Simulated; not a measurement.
# C₂HSi (doublet): B3LYP, wB97X-V over a scan of the distance C2–Si3, cc-pVDZ

Aim: run C₂HSi (doublet) with these functionals over a scan of the distance C2–Si3, and hold them against the top wave-function level at the same points.

The runs use an electronic-structure code, Gaussian basis; cc-pVDZ, all electrons in the functionals.

The runs, in order: B3LYP, wB97X-V, at 1.380 Å; 1.532 Å; 1.694 Å; 1.874 Å; 2.083 Å; 2.370 Å; 2.670 Å; 3.090 Å; 3.652 Å; 4.633 Å; 5.759 Å.

21 further runs of the same task are left out: 16 that didn't finish, 5 set aside as unsound or not needed.

## (1) What is computed

The geometry derives from a PBE0/def2-TZVP stationary point (not a proven minimum). One bond is set to the value named and the two fragments are kept rigid.

4 atoms, charge 0, spin multiplicity 2.

Atoms are counted from 1 here; the program's logs count them from 0.

Bond lengths: C1–C2 1.277 Å, C2–Si3 1.532 Å, Si3–H4 1.502 Å. Angles: C1–C2–Si3 166.4°, C2–Si3–H4 118.3°.

As a file:

```xyz
4

C     0.0000   -0.0021    1.8314
C     0.0000    0.1222    0.5604
Si    0.0000   -0.0915   -0.9566
H     0.0000    1.1195   -1.8459
```

No dispersion term is added; wB97X-V holds VV10 nonlocal correlation. B3LYP takes the VWN-RPA correlation.

The geometry shown and the zero of energy belong to the point 1.532 Å. The yardstick, UCCSDT(Q), and other wave-function levels (R restricted, U unrestricted, valence and pair active spaces) come from earlier runs.

## (2) B3LYP, 1.380 Å

The input, in.yaml:

```yaml
crystal:
  periodic: [false, false, false]
  atoms:
    - {symbol: C, position_ang: [0.000000, -0.013741, 1.748997]}
    - {symbol: C, position_ang: [0.000000, 0.110609, 0.477952]}
    - {symbol: Si, position_ang: [0.000000, -0.081948, -0.888548]}
    - {symbol: H, position_ang: [0.000000, 1.129139, -1.777781]}
basis:
  gaussian: {orbitals: cc-pVDZ}
magnetization: {spin_polarized: true, initial_magnetization: 1}
hamiltonian: {xc: {name: B3LYP}}
```

Command:

```bash
$ dft run in.yaml --threads 1 --pin off --events-out ev --progress --plain --max-ram 2393MiB
```

What it wrote:

```text
Functional definition: B3LYP
  name "B3LYP"
  cite "Stephens, Devlin, Chabalowski & Frisch, J. Phys. Chem. 98, 11623 (1994) doi:10.1021/j100096a001"
  cite "Becke, Phys. Rev. A 38, 3098 (1988) doi:10.1103/PhysRevA.38.3098"
  cite "Lee, Yang & Parr, Phys. Rev. B 37, 785 (1988) doi:10.1103/PhysRevB.37.785"
  cite "Vosko, Wilk & Nusair, Can. J. Phys. 58, 1200 (1980) doi:10.1139/p80-159"
  parameter a0 = 0.2
  parameter ax = 0.72
  parameter ac = 0.81
  exchange = (1 - a0 - ax)*slater_x + ax*b88_x + a0*exact_x
  correlation = (1 - ac)*vwn_rpa_c + ac*lyp_c
495 factors; integrals over basis functions are off by at most 1.2e-3 eV
mean field evaluation 1: about -9949.7333 eV, gradient 4.1e1 eV
mean field evaluation 2: about -9917.5682 eV, gradient 7.3e1 eV
mean field evaluation 4: about -9957.8765 eV, gradient 1.4e1 eV
mean field evaluation 8: about -9959.1646 eV, gradient 1.1e-1 eV
mean field evaluation 16: about -9959.1647 eV, gradient 1.6e-4 eV
mean field -9959.16473690 eV, -365.9925535168 hartree, gradient 8.5e-5 eV, S^2 0.760312; 1 other end points of the search recorded, 0 dependent functions left out
reference -9959.16492317 eV, -365.9925603621 hartree; 14, 13 occupied and 37, 38 virtual orbitals, 495 factors
Total energy: -9959.16492317 eV, -365.9925603621 hartree
```

Wall time 1.7 s (1 thread of Arm Neoverse V2, shared host).

From the report: ⟨S²⟩ of the determinant 0.760 (pure doublet: 0.75).

## (3) B3LYP, 1.532 Å

The input, in.yaml:

```yaml
crystal:
  periodic: [false, false, false]
  atoms:
    - {symbol: C, position_ang: [0.000000, -0.002124, 1.831440]}
    - {symbol: C, position_ang: [0.000000, 0.122226, 0.560395]}
    - {symbol: Si, position_ang: [0.000000, -0.091540, -0.956618]}
    - {symbol: H, position_ang: [0.000000, 1.119547, -1.845851]}
basis:
  gaussian: {orbitals: cc-pVDZ}
magnetization: {spin_polarized: true, initial_magnetization: 1}
hamiltonian: {xc: {name: B3LYP}}
```

Same command.

What it wrote, shortened:

```text
Functional definition: B3LYP
  name "B3LYP"
  cite "Stephens, Devlin, Chabalowski & Frisch, J. Phys. Chem. 98, 11623 (1994) doi:10.1021/j100096a001"
  cite "Becke, Phys. Rev. A 38, 3098 (1988) doi:10.1103/PhysRevA.38.3098"
  cite "Lee, Yang & Parr, Phys. Rev. B 37, 785 (1988) doi:10.1103/PhysRevB.37.785"
  cite "Vosko, Wilk & Nusair, Can. J. Phys. 58, 1200 (1980) doi:10.1139/p80-159"
[...]
495 factors; integrals over basis functions are off by at most 1.3e-3 eV
[...]
mean field -9961.61647825 eV, -366.0826533495 hartree, gradient 4.9e-5 eV, S^2 0.760033; 1 other end points of the search recorded, 0 dependent functions left out
reference -9961.61666590 eV, -366.0826602457 hartree; 14, 13 occupied and 37, 38 virtual orbitals, 495 factors
Total energy: -9961.61666590 eV, -366.0826602457 hartree
```

Run time: 1.7 s. Hardware: 1 thread of Arm Neoverse V2, shared host.

From the report: ⟨S²⟩ of the determinant 0.760 (pure doublet: 0.75).

## (4) B3LYP, 1.694 Å

The input, in.yaml:

```yaml
crystal:
  periodic: [false, false, false]
  atoms:
    - {symbol: C, position_ang: [0.000000, 0.010293, 1.919554]}
    - {symbol: C, position_ang: [0.000000, 0.134643, 0.648509]}
    - {symbol: Si, position_ang: [0.000000, -0.101792, -1.029371]}
    - {symbol: H, position_ang: [0.000000, 1.109295, -1.918604]}
basis:
  gaussian: {orbitals: cc-pVDZ}
magnetization: {spin_polarized: true, initial_magnetization: 1}
hamiltonian: {xc: {name: B3LYP}}
```

Launched as before.

What it wrote, shortened:

```text
Functional definition: B3LYP
  name "B3LYP"
  cite "Stephens, Devlin, Chabalowski & Frisch, J. Phys. Chem. 98, 11623 (1994) doi:10.1021/j100096a001"
  cite "Becke, Phys. Rev. A 38, 3098 (1988) doi:10.1103/PhysRevA.38.3098"
  cite "Lee, Yang & Parr, Phys. Rev. B 37, 785 (1988) doi:10.1103/PhysRevB.37.785"
  cite "Vosko, Wilk & Nusair, Can. J. Phys. 58, 1200 (1980) doi:10.1139/p80-159"
[...]
495 factors; integrals over basis functions are off by at most 1.3e-3 eV
[...]
mean field -9962.34038881 eV, -366.1092565720 hartree, gradient 5.0e-5 eV, S^2 0.760420; 3 other end points of the search recorded, 0 dependent functions left out
reference -9962.34057858 eV, -366.1092635459 hartree; 14, 13 occupied and 37, 38 virtual orbitals, 495 factors
Total energy: -9962.34057858 eV, -366.1092635459 hartree
```

It took 2.2 s on 1 thread of Arm Neoverse V2, shared host.

From the report: ⟨S²⟩ of the determinant 0.760 (pure doublet: 0.75).

From 1.532 Å: -0.724 eV.

## (5) B3LYP, 1.874 Å

The input, in.yaml:

```yaml
crystal:
  periodic: [false, false, false]
  atoms:
    - {symbol: C, position_ang: [0.000000, 0.024015, 2.016936]}
    - {symbol: C, position_ang: [0.000000, 0.148365, 0.745891]}
    - {symbol: Si, position_ang: [0.000000, -0.113122, -1.109776]}
    - {symbol: H, position_ang: [0.000000, 1.097965, -1.999009]}
basis:
  gaussian: {orbitals: cc-pVDZ}
magnetization: {spin_polarized: true, initial_magnetization: 1}
hamiltonian: {xc: {name: B3LYP}}
```

Same command.

What it wrote, shortened:

```text
Functional definition: B3LYP
  name "B3LYP"
  cite "Stephens, Devlin, Chabalowski & Frisch, J. Phys. Chem. 98, 11623 (1994) doi:10.1021/j100096a001"
  cite "Becke, Phys. Rev. A 38, 3098 (1988) doi:10.1103/PhysRevA.38.3098"
  cite "Lee, Yang & Parr, Phys. Rev. B 37, 785 (1988) doi:10.1103/PhysRevB.37.785"
  cite "Vosko, Wilk & Nusair, Can. J. Phys. 58, 1200 (1980) doi:10.1139/p80-159"
[...]
495 factors; integrals over basis functions are off by at most 1.4e-3 eV
[...]
mean field -9962.06837310 eV, -366.0992601790 hartree, gradient 4.9e-5 eV, S^2 0.762706; 5 other end points of the search recorded, 0 dependent functions left out
reference -9962.06856636 eV, -366.0992672811 hartree; 14, 13 occupied and 37, 38 virtual orbitals, 495 factors
Total energy: -9962.06856636 eV, -366.0992672811 hartree
```

It took 2.4 s on 1 thread of Arm Neoverse V2, shared host.

From the report: ⟨S²⟩ of the determinant 0.763 (pure doublet: 0.75).

From 1.532 Å: -0.452 eV.

## (6) B3LYP, 2.083 Å

The input, in.yaml:

```yaml
crystal:
  periodic: [false, false, false]
  atoms:
    - {symbol: C, position_ang: [0.000000, 0.039989, 2.130295]}
    - {symbol: C, position_ang: [0.000000, 0.164339, 0.859250]}
    - {symbol: Si, position_ang: [0.000000, -0.126311, -1.203372]}
    - {symbol: H, position_ang: [0.000000, 1.084776, -2.092605]}
basis:
  gaussian: {orbitals: cc-pVDZ}
magnetization: {spin_polarized: true, initial_magnetization: 1}
hamiltonian: {xc: {name: B3LYP}}
```

The command is unchanged.

What it wrote, shortened:

```text
Functional definition: B3LYP
  name "B3LYP"
  cite "Stephens, Devlin, Chabalowski & Frisch, J. Phys. Chem. 98, 11623 (1994) doi:10.1021/j100096a001"
  cite "Becke, Phys. Rev. A 38, 3098 (1988) doi:10.1103/PhysRevA.38.3098"
  cite "Lee, Yang & Parr, Phys. Rev. B 37, 785 (1988) doi:10.1103/PhysRevB.37.785"
  cite "Vosko, Wilk & Nusair, Can. J. Phys. 58, 1200 (1980) doi:10.1139/p80-159"
[...]
496 factors; integrals over basis functions are off by at most 1.1e-3 eV
[...]
mean field -9961.28395118 eV, -366.0704332052 hartree, gradient 3.8e-6 eV, S^2 0.768253; 5 other end points of the search recorded, 0 dependent functions left out
reference -9961.28415077 eV, -366.0704405399 hartree; 14, 13 occupied and 37, 38 virtual orbitals, 496 factors
Total energy: -9961.28415077 eV, -366.0704405399 hartree
```

Run time: 2.8 s. Hardware: 1 thread of Arm Neoverse V2, shared host.

From the report: ⟨S²⟩ of the determinant 0.768 (pure doublet: 0.75).

From 1.532 Å: +0.333 eV.

## (7) B3LYP, 2.370 Å

The input, in.yaml:

```yaml
crystal:
  periodic: [false, false, false]
  atoms:
    - {symbol: C, position_ang: [0.000000, 0.061924, 2.285960]}
    - {symbol: C, position_ang: [0.000000, 0.186274, 1.014915]}
    - {symbol: Si, position_ang: [0.000000, -0.144422, -1.331899]}
    - {symbol: H, position_ang: [0.000000, 1.066665, -2.221132]}
basis:
  gaussian: {orbitals: cc-pVDZ}
magnetization: {spin_polarized: true, initial_magnetization: 1}
hamiltonian: {xc: {name: B3LYP}}
```

Same command.

What it wrote, shortened:

```text
Functional definition: B3LYP
  name "B3LYP"
  cite "Stephens, Devlin, Chabalowski & Frisch, J. Phys. Chem. 98, 11623 (1994) doi:10.1021/j100096a001"
  cite "Becke, Phys. Rev. A 38, 3098 (1988) doi:10.1103/PhysRevA.38.3098"
  cite "Lee, Yang & Parr, Phys. Rev. B 37, 785 (1988) doi:10.1103/PhysRevB.37.785"
  cite "Vosko, Wilk & Nusair, Can. J. Phys. 58, 1200 (1980) doi:10.1139/p80-159"
[...]
496 factors; integrals over basis functions are off by at most 1.2e-3 eV
[...]
mean field -9960.21601610 eV, -366.0311873146 hartree, gradient 1.2e-5 eV, S^2 0.769946; 4 other end points of the search recorded, 0 dependent functions left out
reference -9960.21622123 eV, -366.0311948533 hartree; 14, 13 occupied and 37, 38 virtual orbitals, 496 factors
Total energy: -9960.21622123 eV, -366.0311948533 hartree
```

It took 3.5 s on 1 thread of Arm Neoverse V2, shared host.

From the report: ⟨S²⟩ of the determinant 0.770 (pure doublet: 0.75).

From 1.532 Å: +1.400 eV.

## (8) B3LYP, 2.670 Å

The input, in.yaml:

```yaml
crystal:
  periodic: [false, false, false]
  atoms:
    - {symbol: C, position_ang: [0.000000, 0.084853, 2.448677]}
    - {symbol: C, position_ang: [0.000000, 0.209203, 1.177632]}
    - {symbol: Si, position_ang: [0.000000, -0.163354, -1.466248]}
    - {symbol: H, position_ang: [0.000000, 1.047733, -2.355481]}
basis:
  gaussian: {orbitals: cc-pVDZ}
magnetization: {spin_polarized: true, initial_magnetization: 1}
hamiltonian: {xc: {name: B3LYP}}
```

Launched as before.

What it wrote, shortened:

```text
Functional definition: B3LYP
  name "B3LYP"
  cite "Stephens, Devlin, Chabalowski & Frisch, J. Phys. Chem. 98, 11623 (1994) doi:10.1021/j100096a001"
  cite "Becke, Phys. Rev. A 38, 3098 (1988) doi:10.1103/PhysRevA.38.3098"
  cite "Lee, Yang & Parr, Phys. Rev. B 37, 785 (1988) doi:10.1103/PhysRevB.37.785"
  cite "Vosko, Wilk & Nusair, Can. J. Phys. 58, 1200 (1980) doi:10.1139/p80-159"
[...]
497 factors; integrals over basis functions are off by at most 1.2e-3 eV
[...]
mean field -9959.31173037 eV, -365.9979554271 hartree, gradient 2.1e-6 eV, S^2 0.766309; 8 other end points of the search recorded, 0 dependent functions left out
reference -9959.31193939 eV, -365.9979631085 hartree; 14, 13 occupied and 37, 38 virtual orbitals, 497 factors
Total energy: -9959.31193939 eV, -365.9979631085 hartree
```

Wall time 8 s (1 thread of Arm Neoverse V2, shared host).

From the report: ⟨S²⟩ of the determinant 0.766 (pure doublet: 0.75).

From 1.532 Å: +2.305 eV.

## (9) B3LYP, 3.090 Å

The input, in.yaml:

```yaml
crystal:
  periodic: [false, false, false]
  atoms:
    - {symbol: C, position_ang: [0.000000, -0.180454, 2.705478]}
    - {symbol: C, position_ang: [0.000000, -0.056104, 1.434433]}
    - {symbol: Si, position_ang: [0.000000, -0.487265, -1.625339]}
    - {symbol: H, position_ang: [0.000000, 0.723822, -2.514572]}
basis:
  gaussian: {orbitals: cc-pVDZ}
magnetization: {spin_polarized: true, initial_magnetization: 1}
hamiltonian: {xc: {name: B3LYP}}
```

Same command.

What it wrote, shortened:

```text
Functional definition: B3LYP
  name "B3LYP"
  cite "Stephens, Devlin, Chabalowski & Frisch, J. Phys. Chem. 98, 11623 (1994) doi:10.1021/j100096a001"
  cite "Becke, Phys. Rev. A 38, 3098 (1988) doi:10.1103/PhysRevA.38.3098"
  cite "Lee, Yang & Parr, Phys. Rev. B 37, 785 (1988) doi:10.1103/PhysRevB.37.785"
  cite "Vosko, Wilk & Nusair, Can. J. Phys. 58, 1200 (1980) doi:10.1139/p80-159"
[...]
498 factors; integrals over basis functions are off by at most 1.2e-3 eV
[...]
mean field -9958.44850674 eV, -365.9662325440 hartree, gradient 9.4e-6 eV, S^2 0.949651; 9 other end points of the search recorded, 0 dependent functions left out
reference -9958.44872206 eV, -365.9662404569 hartree; 14, 13 occupied and 37, 38 virtual orbitals, 498 factors
Total energy: -9958.44872206 eV, -365.9662404569 hartree
```

It took 6.5 s on 1 thread of Arm Neoverse V2, shared host.

From the report: ⟨S²⟩ of the determinant 0.950 (pure doublet: 0.75).

From 1.532 Å: +3.168 eV.

## (10) B3LYP, 3.652 Å

The input, in.yaml:

```yaml
crystal:
  periodic: [false, false, false]
  atoms:
    - {symbol: C, position_ang: [0.000000, -0.141244, 2.983729]}
    - {symbol: C, position_ang: [0.000000, -0.016894, 1.712684]}
    - {symbol: Si, position_ang: [0.000000, -0.526474, -1.903590]}
    - {symbol: H, position_ang: [0.000000, 0.684613, -2.792823]}
basis:
  gaussian: {orbitals: cc-pVDZ}
magnetization: {spin_polarized: true, initial_magnetization: 1}
hamiltonian: {xc: {name: B3LYP}}
```

The command is unchanged.

What it wrote, shortened:

```text
Functional definition: B3LYP
  name "B3LYP"
  cite "Stephens, Devlin, Chabalowski & Frisch, J. Phys. Chem. 98, 11623 (1994) doi:10.1021/j100096a001"
  cite "Becke, Phys. Rev. A 38, 3098 (1988) doi:10.1103/PhysRevA.38.3098"
  cite "Lee, Yang & Parr, Phys. Rev. B 37, 785 (1988) doi:10.1103/PhysRevB.37.785"
  cite "Vosko, Wilk & Nusair, Can. J. Phys. 58, 1200 (1980) doi:10.1139/p80-159"
[...]
499 factors; integrals over basis functions are off by at most 5.4e-4 eV
[...]
mean field -9957.92647888 eV, -365.9470483737 hartree, gradient 1.7e-6 eV, S^2 1.362853; 15 other end points of the search recorded, 0 dependent functions left out
reference -9957.92670541 eV, -365.9470566988 hartree; 14, 13 occupied and 37, 38 virtual orbitals, 499 factors
Total energy: -9957.92670541 eV, -365.9470566988 hartree
```

Wall time 19 s (1 thread of Arm Neoverse V2, shared host).

From the report: ⟨S²⟩ of the determinant 1.363 (pure doublet: 0.75). The determinant is far from a pure spin state, so its energy mixes those of several spin states (harmless only where they are near-degenerate, as at dissociation).

From 1.532 Å: +3.690 eV.

## (11) B3LYP, 4.633 Å

The input, in.yaml:

```yaml
crystal:
  periodic: [false, false, false]
  atoms:
    - {symbol: C, position_ang: [0.000000, -0.072803, 3.469430]}
    - {symbol: C, position_ang: [0.000000, 0.051547, 2.198385]}
    - {symbol: Si, position_ang: [0.000000, -0.594916, -2.389291]}
    - {symbol: H, position_ang: [0.000000, 0.616171, -3.278524]}
basis:
  gaussian: {orbitals: cc-pVDZ}
magnetization: {spin_polarized: true, initial_magnetization: 1}
hamiltonian: {xc: {name: B3LYP}}
```

Launched as before.

What it wrote, shortened:

```text
Functional definition: B3LYP
  name "B3LYP"
  cite "Stephens, Devlin, Chabalowski & Frisch, J. Phys. Chem. 98, 11623 (1994) doi:10.1021/j100096a001"
  cite "Becke, Phys. Rev. A 38, 3098 (1988) doi:10.1103/PhysRevA.38.3098"
  cite "Lee, Yang & Parr, Phys. Rev. B 37, 785 (1988) doi:10.1103/PhysRevB.37.785"
  cite "Vosko, Wilk & Nusair, Can. J. Phys. 58, 1200 (1980) doi:10.1139/p80-159"
[...]
499 factors; integrals over basis functions are off by at most 5.4e-4 eV
[...]
mean field -9957.64266223 eV, -365.9366183043 hartree, gradient 2.1e-6 eV, S^2 1.546629; 18 other end points of the search recorded, 0 dependent functions left out
reference -9957.64290130 eV, -365.9366270898 hartree; 14, 13 occupied and 37, 38 virtual orbitals, 499 factors
Total energy: -9957.64290130 eV, -365.9366270898 hartree
```

It took 38 s on 1 thread of Arm Neoverse V2, shared host.

From the report: ⟨S²⟩ of the determinant 1.547 (pure doublet: 0.75). The determinant is far from a pure spin state, so its energy mixes those of several spin states (harmless only where they are near-degenerate, as at dissociation).

From 1.532 Å: +3.974 eV.

## (12) B3LYP, 5.759 Å

The input, in.yaml:

```yaml
crystal:
  periodic: [false, false, false]
  atoms:
    - {symbol: C, position_ang: [0.000000, 0.005755, 4.026922]}
    - {symbol: C, position_ang: [0.000000, 0.130105, 2.755877]}
    - {symbol: Si, position_ang: [0.000000, -0.673474, -2.946783]}
    - {symbol: H, position_ang: [0.000000, 0.537613, -3.836016]}
basis:
  gaussian: {orbitals: cc-pVDZ}
magnetization: {spin_polarized: true, initial_magnetization: 1}
hamiltonian: {xc: {name: B3LYP}}
```

The command is unchanged.

What it wrote, shortened:

```text
Functional definition: B3LYP
  name "B3LYP"
  cite "Stephens, Devlin, Chabalowski & Frisch, J. Phys. Chem. 98, 11623 (1994) doi:10.1021/j100096a001"
  cite "Becke, Phys. Rev. A 38, 3098 (1988) doi:10.1103/PhysRevA.38.3098"
  cite "Lee, Yang & Parr, Phys. Rev. B 37, 785 (1988) doi:10.1103/PhysRevB.37.785"
  cite "Vosko, Wilk & Nusair, Can. J. Phys. 58, 1200 (1980) doi:10.1139/p80-159"
[...]
499 factors; integrals over basis functions are off by at most 5.4e-4 eV
[...]
mean field -9957.58421251 eV, -365.9344703166 hartree, gradient 2.9e-6 eV, S^2 1.590859; 24 other end points of the search recorded, 0 dependent functions left out
reference -9957.58447394 eV, -365.9344799242 hartree; 14, 13 occupied and 37, 38 virtual orbitals, 499 factors
Total energy: -9957.58447394 eV, -365.9344799242 hartree
```

It took 59 s on 1 thread of Arm Neoverse V2, shared host.

From the report: ⟨S²⟩ of the determinant 1.591 (pure doublet: 0.75). The determinant is far from a pure spin state, so its energy mixes those of several spin states (harmless only where they are near-degenerate, as at dissociation).

From 1.532 Å: +4.032 eV.

## (13) wB97X-V, 1.380 Å

The input, in.yaml:

```yaml
crystal:
  periodic: [false, false, false]
  atoms:
    - {symbol: C, position_ang: [0.000000, -0.013741, 1.748997]}
    - {symbol: C, position_ang: [0.000000, 0.110609, 0.477952]}
    - {symbol: Si, position_ang: [0.000000, -0.081948, -0.888548]}
    - {symbol: H, position_ang: [0.000000, 1.129139, -1.777781]}
basis:
  gaussian: {orbitals: cc-pVDZ}
magnetization: {spin_polarized: true, initial_magnetization: 1}
hamiltonian: {xc: {name: wB97X-V}}
```

Same command.

What it wrote, shortened:

```text
Functional definition: wB97X-V
  name "wB97X-V"
  cite "Mardirossian & Head-Gordon, Phys. Chem. Chem. Phys. 16, 9904 (2014) doi:10.1039/C3CP54374A"
  cite "Becke, J. Chem. Phys. 107, 8554 (1997) doi:10.1063/1.475007"
  cite "Vydrov & Van Voorhis, J. Chem. Phys. 133, 244103 (2010) doi:10.1063/1.3521275"
[...]
      + integral(e_c_pw_opposite_spin*poly(b97_u_opposite, cos0, cos1)) + vv10(b, c)
495 factors; integrals over basis functions are off by at most 1.2e-3 eV
161 factors; integrals over basis functions are off by at most 6.6e-6 eV
[...]
mean field -9956.39508982 eV, -365.8907708638 hartree, gradient 8.5e-5 eV, S^2 0.767774; 0 other end points of the search recorded, 0 dependent functions left out
reference -9956.39508889 eV, -365.8907708296 hartree; 14, 13 occupied and 37, 38 virtual orbitals, 495 factors
Total energy: -9956.39508889 eV, -365.8907708296 hartree
```

Wall time 6.5 s (1 thread of Arm Neoverse V2, shared host).

From the report: ⟨S²⟩ of the determinant 0.768 (pure doublet: 0.75).

## (14) wB97X-V, 1.532 Å

The input, in.yaml:

```yaml
crystal:
  periodic: [false, false, false]
  atoms:
    - {symbol: C, position_ang: [0.000000, -0.002124, 1.831440]}
    - {symbol: C, position_ang: [0.000000, 0.122226, 0.560395]}
    - {symbol: Si, position_ang: [0.000000, -0.091540, -0.956618]}
    - {symbol: H, position_ang: [0.000000, 1.119547, -1.845851]}
basis:
  gaussian: {orbitals: cc-pVDZ}
magnetization: {spin_polarized: true, initial_magnetization: 1}
hamiltonian: {xc: {name: wB97X-V}}
```

Same command.

What it wrote, shortened:

```text
Functional definition: wB97X-V
  name "wB97X-V"
  cite "Mardirossian & Head-Gordon, Phys. Chem. Chem. Phys. 16, 9904 (2014) doi:10.1039/C3CP54374A"
  cite "Becke, J. Chem. Phys. 107, 8554 (1997) doi:10.1063/1.475007"
  cite "Vydrov & Van Voorhis, J. Chem. Phys. 133, 244103 (2010) doi:10.1063/1.3521275"
[...]
      + integral(e_c_pw_opposite_spin*poly(b97_u_opposite, cos0, cos1)) + vv10(b, c)
495 factors; integrals over basis functions are off by at most 1.3e-3 eV
161 factors; integrals over basis functions are off by at most 7.8e-6 eV
[...]
mean field -9958.84642029 eV, -365.9808555970 hartree, gradient 6.4e-5 eV, S^2 0.767812; 0 other end points of the search recorded, 0 dependent functions left out
reference -9958.84641928 eV, -365.9808555601 hartree; 14, 13 occupied and 37, 38 virtual orbitals, 495 factors
Total energy: -9958.84641928 eV, -365.9808555601 hartree
```

Wall time 6.5 s (1 thread of Arm Neoverse V2, shared host).

From the report: ⟨S²⟩ of the determinant 0.768 (pure doublet: 0.75).

(Continued in part 2 of 2.)
